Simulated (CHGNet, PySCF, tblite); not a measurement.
## Zinc-blende GaP, lattice parameter a

Reference value: 5.439 Å (measured, static lattice: zero-point anharmonic expansion removed; as tabulated in Mejia-Rodriguez and Trickey (2018), arXiv:1807.09216).

Question: What do GFN1-xTB, CHGNet 0.3.0, PBE, Hartree–Fock, MP2 give, and how far is each from the reference?

Answer: 
```csv
level (code),value (Å),error (%)
GFN1-xTB (tblite),5.658,+4.03
CHGNet 0.3.0,5.502,+1.16
PBE (PySCF),5.520 ± 0.02,+1.49
Hartree–Fock (PySCF),5.544 ± 0.02,+1.93
MP2 (PySCF),5.493 ± 0.02,+0.99
```

MP2 (+0.99 %), CHGNet 0.3.0 (+1.16 %) and PBE (+1.49 %) come nearest, and the bars leave their order open. Farthest off among them: GFN1-xTB (+4.03 %). No level tried lands within 0.3 %. Even the nearest is off by 0.99 %. All 5 levels lie above the reference.

A ± on a computed value is a rough bar: the spread of its extrapolation, a floor set from checks against published values, or a statistical error. MP2: the Ga 3d shell is left out of the correlation, which tends to make the lattice parameter too long. GFN1-xTB: the method was fitted mainly to molecules. GFN1-xTB: the gap of the solid is closed in this run. GFN1-xTB: the run uses a supercell at the zone centre in place of a k mesh.

Machine-learned potentials (CHGNet 0.3.0) are trained on DFT data: a solid inside that data is no test of them.

Differences are worked out from the printed values.
